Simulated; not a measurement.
# N₂H₄ (triplet): correlated methods under varied settings at distance N1–H4 along a hydrogen transfer = 1.091 Å

What do other methods and options give for N₂H₄ (triplet) at this geometry, and how long do they take?

Program: an electronic-structure code, Gaussian basis. Level of theory: the settings change from run to run. These are calculated values, not measurements.

8 further runs of the same task are left out: 7 that didn't finish, 1 set aside as unsound or not needed.

### 1 The geometry

The geometry derives from fragments relaxed apart (PBE0/def2-TZVP) and kept rigid, so it is no stationary point. A hydrogen atom is moved between rigid fragments.

6 atoms, charge 0, spin multiplicity 3.

Atoms are counted from 1 here; the program's logs count them from 0.

Bond lengths: N1–H2 1.012 Å, N1–H3 1.012 Å, N1–H4 1.091 Å, N5–H6 1.040 Å. Angles: H2–N1–H3 107.1°, H2–N1–H4 107.1°, H3–N1–H4 107.1°.

### 2 CCSD(T) on ROHF/def2-SVP

File in.yaml:

```yaml
crystal:
  periodic: [false, false, false]
  atoms:
    - {symbol: N, position_ang: [-1.243704, 0.013798, -0.027687]}
    - {symbol: H, position_ang: [-1.540984, 0.981632, -0.027687]}
    - {symbol: H, position_ang: [-1.540984, -0.388500, 0.852572]}
    - {symbol: H, position_ang: [-0.152704, 0.013798, -0.027687]}
    - {symbol: N, position_ang: [1.359296, 0.013798, -0.027687]}
    - {symbol: H, position_ang: [1.628377, -0.990428, -0.027687]}
basis:
  gaussian: {orbitals: def2-SVP}
magnetization: {spin_polarized: false, initial_magnetization: 2}
correlation: {method: ccsd_t, electrons: all}
```

On the command line:

```console
$ dft run in.yaml --threads 1 --pin off --events-out ev --progress --plain --max-ram 2393MiB
```

Log:

```text
Functional definition: HF
  name "HF"
  cite "Fock, Z. Phys. 61, 126 (1930) doi:10.1007/BF01340294"
  parent pbe
  exchange = exact_x
  correlation = 0
495 factors; integrals over basis functions are off by at most 1.7e-3 eV
mean field evaluation 1: about -3018.9852 eV, gradient 2.7e1 eV
mean field evaluation 2: about -3018.9855 eV, gradient 2.7e1 eV
mean field evaluation 4: about -3021.1249 eV, gradient 3.6e0 eV
mean field evaluation 8: about -3021.1809 eV, gradient 8.9e-2 eV
mean field evaluation 16: about -3021.1753 eV, gradient 9.3e-1 eV
mean field evaluation 32: about -3017.2386 eV, gradient 1.6e1 eV
mean field -3021.18100567 eV, -111.0263541285 hartree, gradient 1.4e-6 eV, S^2 2.000000; 0 other end points of the search recorded, 0 dependent functions left out
reference -3021.18100567 eV, -111.0263541285 hartree; 10, 8 occupied and 38, 40 virtual orbitals, 495 factors
second order -8.38654281 eV of doubles, -0.13434672 eV of singles
cycle   1  -9.15713127 eV  change   -6.3e-1 eV  update   5.8e-2
cycle   2  -9.40145095 eV  change   -2.4e-1 eV  update   2.1e-2
cycle   3  -9.44260337 eV  change   -4.1e-2 eV  update   1.2e-2
cycle   4  -9.44455136 eV  change   -1.9e-3 eV  update   6.6e-3
cycle   5  -9.44511252 eV  change   -5.6e-4 eV  update   4.3e-3
cycle   6  -9.44672361 eV  change   -1.6e-3 eV  update   2.2e-3
cycle   7  -9.44683701 eV  change   -1.1e-4 eV  update   1.0e-3
cycle   8  -9.44710168 eV  change   -2.6e-4 eV  update   5.1e-4
cycle   9  -9.44708521 eV  change    1.6e-5 eV  update   1.9e-4
cycle  10  -9.44707010 eV  change    1.5e-5 eV  update   1.1e-4
cycle  11  -9.44710090 eV  change   -3.1e-5 eV  update   5.5e-5
cycle  12  -9.44709758 eV  change    3.3e-6 eV  update   2.7e-5
cycle  13  -9.44709909 eV  change   -1.5e-6 eV  update   1.4e-5
perturbative correction -0.18678685 eV, -0.0068642901 hartree
Total energy: -3030.81489161 eV, -111.3803929066 hartree
```

It took 3.4 s on 1 thread of Intel Xeon 6975P-C, shared host.

From the report: correlation -9.6339 eV; T1 0.018; largest double amplitude 0.03.

### 3 CCSDT(Q)/B on ROHF/6-31G

in.yaml: that of step 2 with these lines changed.

```diff
@@ -10,4 +10,4 @@
 basis:
-  gaussian: {orbitals: def2-SVP}
+  gaussian: {orbitals: 6-31G}
 magnetization: {spin_polarized: false, initial_magnetization: 2}
-correlation: {method: ccsd_t, electrons: all}
+correlation: {method: ccsdt_q_b, electrons: outside_noble_gas}
```

Launched as before.

Log:

```text
Functional definition: HF
  name "HF"
  cite "Fock, Z. Phys. 61, 126 (1930) doi:10.1007/BF01340294"
  parent pbe
  exchange = exact_x
  correlation = 0
618 factors; integrals over basis functions are off by at most 2.2e-7 eV
mean field evaluation 1: about -3020.3551 eV, gradient 2.5e1 eV
mean field evaluation 2: about -3020.3529 eV, gradient 2.5e1 eV
mean field evaluation 4: about -3022.3425 eV, gradient 3.5e0 eV
mean field evaluation 8: about -3022.3979 eV, gradient 1.1e-1 eV
mean field evaluation 16: about -3022.3935 eV, gradient 8.4e-1 eV
mean field evaluation 32: about -3018.7453 eV, gradient 1.4e-2 eV
mean field -3022.39821103 eV, -111.0710856003 hartree, gradient 3.5e-6 eV, S^2 2.000000; 0 other end points of the search recorded, 0 dependent functions left out
2 core orbitals not correlated: weight in the atoms' cores, before any rotation towards them, 1.000 or more for the frozen orbitals, at most 0.000 for the correlated occupied ones
reference -3022.39821103 eV, -111.0710856003 hartree; 8, 6 occupied and 16, 18 virtual orbitals, 618 factors
second order -4.89368045 eV of doubles, -0.08063488 eV of singles
cycle   1  -5.42433157 eV  change   -4.5e-1 eV  update   6.2e-2
cycle   2  -5.71569250 eV  change   -2.9e-1 eV  update   2.5e-2
cycle   3  -5.78951590 eV  change   -7.4e-2 eV  update   1.6e-2
cycle   4  -5.79208033 eV  change   -2.6e-3 eV  update   7.9e-3
cycle   5  -5.79397940 eV  change   -1.9e-3 eV  update   6.1e-3
cycle   6  -5.79734479 eV  change   -3.4e-3 eV  update   3.2e-3
cycle   7  -5.79760687 eV  change   -2.6e-4 eV  update   1.7e-3
cycle   8  -5.79795105 eV  change   -3.4e-4 eV  update   9.1e-4
cycle   9  -5.79811275 eV  change   -1.6e-4 eV  update   3.7e-4
cycle  10  -5.79794756 eV  change    1.7e-4 eV  update   2.1e-4
cycle  11  -5.79792732 eV  change    2.0e-5 eV  update   1.2e-4
cycle  12  -5.79796596 eV  change   -3.9e-5 eV  update   6.5e-5
cycle  13  -5.79798740 eV  change   -2.1e-5 eV  update   3.4e-5
cycle  14  -5.79801517 eV  change   -2.8e-5 eV  update   2.0e-5
cycle  15  -5.79802011 eV  change   -4.9e-6 eV  update   1.0e-5
cycle  16  -5.79801816 eV  change    1.9e-6 eV  update   5.6e-6
cycle  17  -5.79801746 eV  change    7.1e-7 eV  update   3.3e-6
cycle  18  -5.79801809 eV  change   -6.4e-7 eV  update   1.8e-6
cycle  19  -5.79801881 eV  change   -7.2e-7 eV  update   1.1e-6
perturbative correction -0.01179313 eV, -0.0004333895 hartree
Total energy: -3028.20802297 eV, -111.2845922511 hartree
```

It took 6.5 s on 1 thread of Intel Xeon 6975P-C, shared host.

From the report: correlation -5.8098 eV; T1 0.022; largest double amplitude 0.04.

### 4 BCCD/cc-pVDZ

in.yaml: that of step 3 with these lines changed.

```diff
@@ -10,4 +10,5 @@
 basis:
-  gaussian: {orbitals: 6-31G}
+  gaussian: {orbitals: cc-pVDZ, point_charges: [{charge: -1.00, position_ang: [5.135, 0.702, -0.140]}]}
 magnetization: {spin_polarized: false, initial_magnetization: 2}
-correlation: {method: ccsdt_q_b, electrons: outside_noble_gas}
+hamiltonian: {xc: {name: B3LYP}}
+correlation: {method: bccd, electrons: outside_noble_gas}
```

Same command.

Log:

```text
Functional definition: B3LYP
  name "B3LYP"
  cite "Stephens, Devlin, Chabalowski & Frisch, J. Phys. Chem. 98, 11623 (1994) doi:10.1021/j100096a001"
  cite "Becke, Phys. Rev. A 38, 3098 (1988) doi:10.1103/PhysRevA.38.3098"
  cite "Lee, Yang & Parr, Phys. Rev. B 37, 785 (1988) doi:10.1103/PhysRevB.37.785"
  cite "Vosko, Wilk & Nusair, Can. J. Phys. 58, 1200 (1980) doi:10.1139/p80-159"
  parameter a0 = 0.2
  parameter ax = 0.72
  parameter ac = 0.81
  exchange = (1 - a0 - ax)*slater_x + ax*b88_x + a0*exact_x
  correlation = (1 - ac)*vwn_rpa_c + ac*lyp_c
446 factors; integrals over basis functions are off by at most 1.5e-3 eV
mean field evaluation 1: about -3035.6966 eV, gradient 5.2e1 eV
mean field evaluation 2: about -3035.8072 eV, gradient 5.2e1 eV
mean field evaluation 4: about -3037.2185 eV, gradient 3.5e1 eV
mean field evaluation 8: about -3041.3857 eV, gradient 6.0e-1 eV
mean field evaluation 16: about -3041.3931 eV, gradient 1.1e-2 eV
mean field -3041.39310035 eV, -111.7691349077 hartree, gradient 3.4e-6 eV, S^2 2.000000; 0 other end points of the search recorded, 0 dependent functions left out
mean field evaluation 32: about -3024.1921 eV, gradient 2.5e0 eV
2 core orbitals not correlated: weight in the atoms' cores, before any rotation towards them, 1.000 or more for the frozen orbitals, at most 0.000 for the correlated occupied ones
reference -3023.64818088 eV, -111.1170211450 hartree; 8, 6 occupied and 38, 40 virtual orbitals, 446 factors
second order -8.58803710 eV of doubles, -0.40752080 eV of singles
cycle   1  -9.43188219 eV  change   -4.4e-1 eV  update   6.1e-2
cycle   2  -9.60865902 eV  change   -1.8e-1 eV  update   2.6e-2
cycle   3  -9.69499520 eV  change   -8.6e-2 eV  update   9.4e-3
cycle   4  -9.69955388 eV  change   -4.6e-3 eV  update   4.9e-3
cycle   5  -9.69827225 eV  change    1.3e-3 eV  update   2.5e-3
cycle   6  -9.69806903 eV  change    2.0e-4 eV  update   1.2e-3
cycle   7  -9.69816426 eV  change   -9.5e-5 eV  update   5.8e-4
cycle   8  -9.69820574 eV  change   -4.1e-5 eV  update   2.5e-4
cycle   9  -9.69818437 eV  change    2.1e-5 eV  update   1.2e-4
cycle  10  -9.69814552 eV  change    3.9e-5 eV  update   5.9e-5
cycle  11  -9.69816928 eV  change   -2.4e-5 eV  update   3.6e-5
cycle  12  -9.69816125 eV  change    8.0e-6 eV  update   1.6e-5
Total energy: -3033.34634213 eV, -111.4734219974 hartree
```

Run time: 2.6 s. Hardware: 1 thread of Intel Xeon 6975P-C, shared host.

From the report: correlation -9.6982 eV; largest double amplitude 0.03.

### 5 BCCD on ROHF/cc-pVDZ

in.yaml: that of step 4 with these lines changed.

```diff
@@ -10,5 +10,5 @@
 basis:
-  gaussian: {orbitals: cc-pVDZ, point_charges: [{charge: -1.00, position_ang: [5.135, 0.702, -0.140]}]}
+  gaussian: {orbitals: cc-pVDZ}
 magnetization: {spin_polarized: false, initial_magnetization: 2}
-hamiltonian: {xc: {name: B3LYP}}
-correlation: {method: bccd, electrons: outside_noble_gas}
+correlation: {method: bccd, electrons: outside_noble_gas, diis_vectors: 1}
+output: {forces: true}
```

Same command.

Log:

```text
Functional definition: HF
  name "HF"
  cite "Fock, Z. Phys. 61, 126 (1930) doi:10.1007/BF01340294"
  parent pbe
  exchange = exact_x
  correlation = 0
446 factors; integrals over basis functions are off by at most 1.5e-3 eV
mean field evaluation 1: about -3021.6958 eV, gradient 2.7e1 eV
mean field evaluation 2: about -3021.7348 eV, gradient 2.7e1 eV
mean field evaluation 4: about -3023.8241 eV, gradient 3.6e0 eV
mean field evaluation 8: about -3023.8852 eV, gradient 3.0e-1 eV
mean field evaluation 16: about -3021.6956 eV, gradient 2.7e1 eV
mean field evaluation 32: about -3019.5992 eV, gradient 8.1e0 eV
mean field -3023.88583975 eV, -111.1257549472 hartree, gradient 2.7e-6 eV, S^2 2.000000; 0 other end points of the search recorded, 0 dependent functions left out
2 core orbitals not correlated: weight in the atoms' cores, before any rotation towards them, 1.000 or more for the frozen orbitals, at most 0.000 for the correlated occupied ones
reference -3023.88583975 eV, -111.1257549472 hartree; 8, 6 occupied and 38, 40 virtual orbitals, 446 factors
second order -8.26356202 eV of doubles, -0.12961668 eV of singles
cycle   1  -9.08430062 eV  change   -6.9e-1 eV  update   5.9e-2
cycle   2  -9.32074623 eV  change   -2.4e-1 eV  update   2.1e-2
cycle   3  -9.33455670 eV  change   -1.4e-2 eV  update   1.3e-2
cycle   4  -9.34905002 eV  change   -1.4e-2 eV  update   6.7e-3
cycle   5  -9.34611632 eV  change    2.9e-3 eV  update   5.6e-3
cycle   6  -9.34790484 eV  change   -1.8e-3 eV  update   3.6e-3
cycle   7  -9.34763424 eV  change    2.7e-4 eV  update   3.2e-3
cycle   8  -9.34850351 eV  change   -8.7e-4 eV  update   2.1e-3
cycle   9  -9.34826929 eV  change    2.3e-4 eV  update   1.8e-3
cycle  10  -9.34854337 eV  change   -2.7e-4 eV  update   1.2e-3
cycle  11  -9.34840994 eV  change    1.3e-4 eV  update   1.0e-3
cycle  12  -9.34852466 eV  change   -1.1e-4 eV  update   7.1e-4
cycle  13  -9.34843677 eV  change    8.8e-5 eV  update   5.9e-4
cycle  14  -9.34848663 eV  change   -5.0e-5 eV  update   4.1e-4
cycle  15  -9.34843557 eV  change    5.1e-5 eV  update   3.4e-4
cycle  16  -9.34845949 eV  change   -2.4e-5 eV  update   2.4e-4
cycle  17  -9.34842755 eV  change    3.2e-5 eV  update   2.0e-4
cycle  18  -9.34844102 eV  change   -1.3e-5 eV  update   1.4e-4
cycle  19  -9.34842271 eV  change    1.8e-5 eV  update   1.1e-4
cycle  20  -9.34842944 eV  change   -6.7e-6 eV  update   8.3e-5
cycle  21  -9.34841849 eV  change    1.1e-5 eV  update   6.6e-5
cycle  22  -9.34842265 eV  change   -4.2e-6 eV  update   4.9e-5
cycle  23  -9.34841634 eV  change    6.3e-6 eV  update   3.8e-5
cycle  24  -9.34841870 eV  change   -2.4e-6 eV  update   2.8e-5
cycle  25  -9.34841505 eV  change    3.7e-6 eV  update   2.2e-5
cycle  26  -9.34841630 eV  change   -1.2e-6 eV  update   1.7e-5
cycle  27  -9.34841411 eV  change    2.2e-6 eV  update   1.3e-5
cycle  28  -9.34841490 eV  change   -7.9e-7 eV  update   9.7e-6
cycle  29  -9.34841367 eV  change    1.2e-6 eV  update   7.6e-6
cycle  30  -9.34841413 eV  change   -4.6e-7 eV  update   5.7e-6
cycle  31  -9.34841334 eV  change    8.0e-7 eV  update   4.5e-6
cycle  32  -9.34841367 eV  change   -3.3e-7 eV  update   3.3e-6
cycle  33  -9.34841325 eV  change    4.1e-7 eV  update   2.6e-6
cycle  34  -9.34841342 eV  change   -1.7e-7 eV  update   1.9e-6
cycle  35  -9.34841319 eV  change    2.3e-7 eV  update   1.5e-6
the calculation of the forces begins
Total energy: -3033.23425293 eV, -111.4693027952 hartree
Atom 0 at    -1.243704     0.013798    -0.027687 Å, force     1.341847    -0.810347    -0.872508 eV/Å
Atom 1 at    -1.540984     0.981632    -0.027687 Å, force     0.071462     0.504726     0.190768 eV/Å
Atom 2 at    -1.540984    -0.388500     0.852572 Å, force    -0.062703    -0.036468     0.535641 eV/Å
Atom 3 at    -0.152704     0.013798    -0.027687 Å, force    -2.917429     0.382032     0.145421 eV/Å
Atom 4 at     1.359296     0.013798    -0.027687 Å, force     1.511519     0.460909    -0.000563 eV/Å
Atom 5 at     1.628377    -0.990428    -0.027687 Å, force     0.055304    -0.500852     0.001240 eV/Å
Dipole moment:     0.265510    -0.132955     0.254465 e Å
```

Wall time 8 s (1 thread of Intel Xeon 6975P-C, shared host).

From the report: correlation -9.3484 eV; largest double amplitude 0.02.

(Continued in part 2 of 2.)
